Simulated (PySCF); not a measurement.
**BP86/cc-pVDZ run of C3H6O (oxetane)**

Wanted: the polarisability of C3H6O (oxetane). Input form: a Python script.

Program for the calculation: PySCF 2.14.0.

3 further runs of the same task are left out: 3 set aside as unsound or not needed.

## Step 1: The structure to begin with

C3H6O has 10 atoms, charge 0, and is taken as a singlet. SMILES: `C1COC1`. The coordinates come from a PBE0-D4/def2-TZVP relaxation.

Bond lengths: C1–C2 1.532 Å, C2–O3 1.434 Å, C1–C4 1.532 Å, O3–C4 1.434 Å, C1–H5 1.089 Å, C1–H6 1.089 Å, C2–H7 1.095 Å, C2–H8 1.095 Å, C4–H9 1.095 Å, C4–H10 1.095 Å. Some angles: C1–C2–O3 91.9°, C2–C1–C4 84.4°, C2–O3–C4 91.7°, C1–C4–O3 91.9°, C1–C2–H7 115.7°, C1–C2–H8 115.8°, O3–C2–H7 111.7°, O3–C2–H8 111.8°, C2–C1–H5 115.3°, C2–C1–H6 115.5°.

## Step 2: The response to a field at BP86/cc-pVDZ

The input, calc.py:

```python
# C1COC1
import numpy
from pyscf import gto, dft
from pyscf.prop.polarizability import rks

mol = gto.Mole()
mol.atom = [
    ('C', (-0.599130, 0.517750, -0.075190)),
    ('C', (-0.419380, -0.997090, 0.061270)),
    ('O', (1.008280, -0.871970, 0.109830)),
    ('C', (0.930030, 0.555770, 0.001820)),
    ('H', (-1.025190, 0.851830, -1.020120)),
    ('H', (-1.121860, 1.003500, 0.747450)),
    ('H', (-0.819130, -1.441330, 0.978800)),
    ('H', (-0.745780, -1.595590, -0.795340)),
    ('H', (1.348230, 1.052830, 0.883310)),
    ('H', (1.443940, 0.924300, -0.891830)),
]
mol.verbose = 4
mol.charge = 0
mol.max_memory = 1860
mol.basis = 'cc-pvdz'
mol.build()

calc0 = dft.RKS(mol)
calc0.xc = 'bp86'
calc0.grids.level = 7
calc0.conv_tol = 1e-10
calc0.kernel()
if not calc0.converged:
    calc0 = calc0.newton().run(calc0.mo_coeff, calc0.mo_occ)

e_tot = calc0.e_tot
print('Final energy', e_tot)
pol = rks.Polarizability(calc0)
alpha = pol.polarizability()
print('isotropic polarizability %.4f bohr^3' % (numpy.trace(alpha) / 3))
alpha_w = pol.polarizability_with_freq(freq=0.0774)
```

Command:

```
OMP_NUM_THREADS=1 python calc.py
```

**Question.** What will come out? Wanted: total energy; dipole moment; HOMO energy; LUMO energy; HOMO–LUMO gap; mean static polarisability; mean polarisability at ω = 0.0774 Eh.

Answer, from the run:

At BP86/cc-pVDZ:

| quantity | value |
| --- | --- |
| total energy | -193.10791 Eh |
| dipole moment | 1.70 D |
| HOMO energy | -5.33 eV |
| LUMO energy | 1.17 eV |
| HOMO–LUMO gap | 6.50 eV |
| mean static polarisability | 34.9 bohr³ |
| mean polarisability at ω = 0.0774 Eh | 35.7 bohr³ |

In words: Experiment gives 1.94 D for the dipole moment (NIST CCCBDB), so the computed value is 0.24 D (13 %) too low.

**Sources of the measured values.**

From NIST CCCBDB, for the gas: dipole moment 1.94 D.

Cost: the PySCF run behind this (10 atoms in its input) needed 9.6 min of wall time on one thread of Intel Xeon 6975P-C (Granite Rapids). The host was shared with other jobs, which can slow a run.
